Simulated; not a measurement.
# SiN (quartet): correlated methods under varied settings at distance Si1–N2 = 2.257 Å

What do other methods and options give for SiN (quartet) at this geometry, and how long do they take?

Method: the settings change from run to run; program: unnamed code, Gaussian basis.

23 further runs of the same task are left out: 1 for a known fault of the program, 19 that didn't finish, 3 set aside as unsound or not needed.

### 1 The geometry

The geometry derives from a PBE0/def2-TZVP stationary point (not a proven minimum). One bond is set to the value named and the two fragments are kept rigid.

2 atoms, charge 0, spin multiplicity 4.

Atoms are counted from 1 here; the program's logs count them from 0.

No contacts short enough for the rule that draws bonds.

Coordinates:

```xyz
2
charge 0, multiplicity 4
Si    0.0000    0.0000    0.0000
N     0.0000    0.0000    2.2570
```

### 2 CCSD(T)/6-31G

File in.yaml:

```yaml
crystal:
  periodic: [false, false, false]
  atoms:
    - {symbol: Si, position_ang: [0.000000, 0.000000, 0.000000]}
    - {symbol: N, position_ang: [0.000000, 0.000000, 2.257000]}
basis:
  gaussian: {orbitals: 6-31G}
magnetization: {spin_polarized: false, initial_magnetization: 3}
hamiltonian: {xc: {name: r2SCAN}}
correlation: {method: ccsd_t, electrons: valence}
accuracy: high
scf: {lower_state_search: off}
```

Run with:

```console
dft run in.yaml --threads 1 --pin off --events-out ev --progress --plain --max-ram 2393MiB
```

Standard output, cut to the lines that bear on the results:

```text
Functional definition: r2SCAN
  name "r2SCAN"
  cite "Furness, Kaplan, Ning, Perdew & Sun, J. Phys. Chem. Lett. 11, 8208 (2020) doi:10.1021/acs.jpclett.0c02405"
  cite "Furness, Kaplan, Ning, Perdew & Sun, J. Phys. Chem. Lett. 11, 9248 (2020) doi:10.1021/acs.jpclett.0c03077"
  parent r2scan
[...]
459 factors; integrals over basis functions are off by at most 3.3e-9 eV
[...]
mean field -9358.43831159 eV, -343.9162645736 hartree, gradient 8.0e-8 eV, S^2 3.750000; 0 other end points of the search recorded, 0 dependent functions left out
6 core orbitals not correlated: weight in the atoms' cores, before any rotation towards them, 1.000 or more for the frozen orbitals, at most 0.000 for the correlated occupied ones
reference -9337.93712015 eV, -343.1628596844 hartree; 6, 3 occupied and 10, 13 virtual orbitals, 459 factors
second order -2.67320357 eV of doubles, -0.26945582 eV of singles
cycle   1  -3.06026584 eV  change   -1.3e-1 eV  update   8.9e-2
[...]
cycle  36  -3.39896679 eV  change  -4.7e-10 eV  update  2.8e-10
perturbative correction -0.10052925 eV, -0.0036943816 hartree
Total energy: -9341.43661619 eV, -343.2914637918 hartree
Checks for a lower state left out: stability, starts, cluster_reference, orbital_swaps, neighbouring_geometries, increment
```

Wall time 3 s (1 thread of Arm Neoverse V1, shared host).

From the report: correlation -3.4995 eV; T1 0.031; largest double amplitude 0.14. The orbitals are Kohn-Sham ones, so correlation energy and T1 don't compare with those on Hartree-Fock orbitals.

### 3 CCSD(T) on ROHF/6-31G

File in.yaml:

```yaml
crystal:
  periodic: [false, false, false]
  atoms:
    - {symbol: Si, position_ang: [0.000000, 0.000000, 0.000000]}
    - {symbol: N, position_ang: [0.000000, 0.000000, 2.257000]}
basis:
  gaussian: {orbitals: 6-31G}
magnetization: {spin_polarized: false, initial_magnetization: 3}
correlation: {method: ccsd_t, electrons: outside_noble_gas}
scf: {omitted_lower_state_checks: [cluster_reference]}
output: {forces: true}
```

The command is unchanged.

Standard output, cut to the lines that bear on the results:

```text
Functional definition: HF
  name "HF"
  cite "Fock, Z. Phys. 61, 126 (1930) doi:10.1007/BF01340294"
  parent pbe
[...]
272 factors; integrals over basis functions are off by at most 1.6e-4 eV
[...]
mean field -9338.27443869 eV, -343.1752559119 hartree, gradient 3.9e-6 eV, S^2 3.750000; 13 other end points of the search recorded, 0 dependent functions left out
6 core orbitals not correlated: weight in the atoms' cores, before any rotation towards them, 1.000 or more for the frozen orbitals, at most 0.000 for the correlated occupied ones
reference -9338.27443869 eV, -343.1752559119 hartree; 6, 3 occupied and 10, 13 virtual orbitals, 272 factors
second order -2.34415185 eV of doubles, -0.04556088 eV of singles
cycle   1  -2.77610581 eV  change   -3.8e-1 eV  update   8.0e-2
[...]
cycle  20  -3.12774483 eV  change    6.7e-7 eV  update   5.2e-7
perturbative correction -0.07439529 eV, -0.0027339767 hartree
[...]
Total energy: -9341.47657881 eV, -343.2929323911 hartree
Atom 0 at     0.000000     0.000000     0.000000 Å, force     0.000000     0.000000     0.992296 eV/Å
Atom 1 at     0.000000     0.000000     2.257000 Å, force    -0.000000    -0.000000    -0.992296 eV/Å
Dipole moment:     0.000000     0.000000    -0.384468 e Å
Checks for a lower state left out: cluster_reference
```

It took 0.84 s on 1 thread of Arm Neoverse V1, shared host.

From the report: correlation -3.2021 eV; T1 0.034; largest double amplitude 0.14.

### 4 CCSDT on ROHF/def2-SVPD

File in.yaml:

```yaml
crystal:
  periodic: [false, false, false]
  atoms:
    - {symbol: Si, position_ang: [0.000000, 0.000000, 0.000000]}
    - {symbol: N, position_ang: [0.000000, 0.000000, 2.257000]}
basis:
  gaussian: {orbitals: def2-SVPD}
magnetization: {spin_polarized: false, initial_magnetization: 3}
correlation: {method: ccsdt, electrons: outside_noble_gas}
```

Same command.

Standard output, cut to the lines that bear on the results:

```text
Functional definition: HF
  name "HF"
  cite "Fock, Z. Phys. 61, 126 (1930) doi:10.1007/BF01340294"
  parent pbe
[...]
688 factors; integrals over basis functions are off by at most 1.4e-7 eV
[...]
mean field -9335.33219240 eV, -343.0671303554 hartree, gradient 1.4e-6 eV, S^2 3.750000; 16 other end points of the search recorded, 0 dependent functions left out
[...]
determinant -9335.33219240 eV, -343.0671303554 hartree, with singles and doubles -9341.12209482 eV, -343.2799053445 hartree
determinant -9334.04038522 eV, -343.0196573170 hartree, with singles and doubles -9340.15733806 eV, -343.2444511875 hartree
determinant -9333.95218692 eV, -343.0164160893 hartree, with singles and doubles -9339.72530103 eV, -343.2285741195 hartree
determinant -9333.75272047 eV, -343.0090858326 hartree, with singles and doubles -9339.70901725 eV, -343.2279757016 hartree
determinant -9333.65022137 eV, -343.0053190599 hartree, with singles and doubles -9339.75155828 eV, -343.2295390557 hartree
determinant -9332.62536402 eV, -342.9676562471 hartree, with singles and doubles -9338.51215420 eV, -343.1839917961 hartree
6 core orbitals not correlated: weight in the atoms' cores, before any rotation towards them, 1.000 or more for the frozen orbitals, at most 0.000 for the correlated occupied ones
reference -9335.33219240 eV, -343.0671303554 hartree; 6, 3 occupied and 32, 35 virtual orbitals, 688 factors
second order -4.57901438 eV of doubles, -0.17584021 eV of singles
cycle   1  -5.40860607 eV  change   -6.5e-1 eV  update   9.6e-2
[...]
cycle  29  -6.07732035 eV  change   -4.1e-7 eV  update   7.6e-7
Total energy: -9341.40951276 eV, -343.2904677590 hartree
```

Run time: 14 s. Hardware: 1 thread of Arm Neoverse V1, shared host.

From the report: correlation -6.0773 eV; T1 0.037; largest double amplitude 0.11.

### 5 CCSD(T) on UHF/aug-cc-pVDZ

File in.yaml:

```yaml
crystal:
  periodic: [false, false, false]
  atoms:
    - {symbol: Si, position_ang: [0.000000, 0.000000, 0.000000]}
    - {symbol: N, position_ang: [0.000000, 0.000000, 2.257000]}
basis:
  gaussian: {orbitals: aug-cc-pVDZ}
magnetization: {spin_polarized: true, initial_magnetization: 3}
correlation: {method: ccsd_t, electrons: outside_noble_gas}
accuracy: high
output: {forces: true}
```

Same command.

Standard output, cut to the lines that bear on the results:

```text
Functional definition: HF
  name "HF"
  cite "Fock, Z. Phys. 61, 126 (1930) doi:10.1007/BF01340294"
  parent pbe
[...]
897 factors; integrals over basis functions are off by at most 3.4e-9 eV
[...]
mean field -9339.94138253 eV, -343.2365149684 hartree, gradient 2.0e-8 eV, S^2 4.053119; 21 other end points of the search recorded, 0 dependent functions left out
determinant -9339.94138253 eV, -343.2365149684 hartree, with singles and doubles -9345.27413991 eV, -343.4324901875 hartree
determinant -9339.63128514 eV, -343.2251190994 hartree, with singles and doubles -9344.45619468 eV, -343.4024312547 hartree
determinant -9338.52690570 eV, -343.1845339035 hartree, with singles and doubles -9344.00332437 eV, -343.3857885775 hartree
determinant -9338.46271803 eV, -343.1821750501 hartree, with singles and doubles -9343.96042030 eV, -343.3842118822 hartree
[...]
determinant -9336.71517943 eV, -343.1179541913 hartree, with singles and doubles -9341.94849668 eV, -343.3102750529 hartree
6 core orbitals not correlated: weight in the atoms' cores, before any rotation towards them, 1.000 or more for the frozen orbitals, at most 0.000 for the correlated occupied ones
reference -9339.94138253 eV, -343.2365149684 hartree; 6, 3 occupied and 38, 41 virtual orbitals, 897 factors
second order -4.09978160 eV of doubles, -0.00000000 eV of singles
cycle   1  -5.33088088 eV  change   -1.6e-1 eV  update   2.4e-2
[...]
cycle  28  -5.36042045 eV  change  -3.2e-10 eV  update  8.9e-10
perturbative correction -0.20468906 eV, -0.0075221842 hartree
[...]
Total energy: -9345.50649204 eV, -343.4410289705 hartree
Atom 0 at     0.000000     0.000000     0.000000 Å, force    -0.000000     0.000000     1.856620 eV/Å
Atom 1 at     0.000000     0.000000     2.257000 Å, force     0.000000    -0.000000    -1.856620 eV/Å
Dipole moment:    -0.000000     0.000000    -0.406884 e Å
```

Run time: 22 s. Hardware: 1 thread of Arm Neoverse V1, shared host; peak memory 0.26 GiB.

From the report: ⟨S²⟩ of the determinant 4.053 (pure quartet: 3.75); correlation -5.5651 eV; T1 0.054; largest double amplitude 0.08.

### 6 All runs side by side

Where basis and cores are those of an earlier FCI/6-31G run (-9341.5167 eV), and the state is the same kind, the miss against it is given.

```csv
level,correlated,functions,energy (eV),from FCI (meV),time
CCSD(T)/6-31G (on r2SCAN orbitals),valence,22,-9341.4366,80.1,3 s
CCSD(T) on ROHF/6-31G,outside noble gas,22,-9341.4766,40.2,0.84 s
CCSDT on ROHF/def2-SVPD,outside noble gas,44,-9341.4095,,14 s
CCSD(T) on UHF/aug-cc-pVDZ,outside noble gas,50,-9345.5065,,22 s
```

### 7 What came out

| quantity | value |
| --- | --- |
| runs | 4 |
| quickest | CCSD(T) on ROHF/6-31G, 0.84 s |
| slowest | CCSD(T) on UHF/aug-cc-pVDZ, 22 s |

**Reading.** Total energies in different bases, with other cores or another treatment of relativity can't be set against each other. CCSD(T) on UHF/aug-cc-pVDZ took 26 times as long as CCSD(T) on ROHF/6-31G; the jobs differ in more than the method. Among the correlated runs with a miss given, it spans +40 to +80 meV. Cores frozen from Kohn-Sham orbitals shift the total energy.
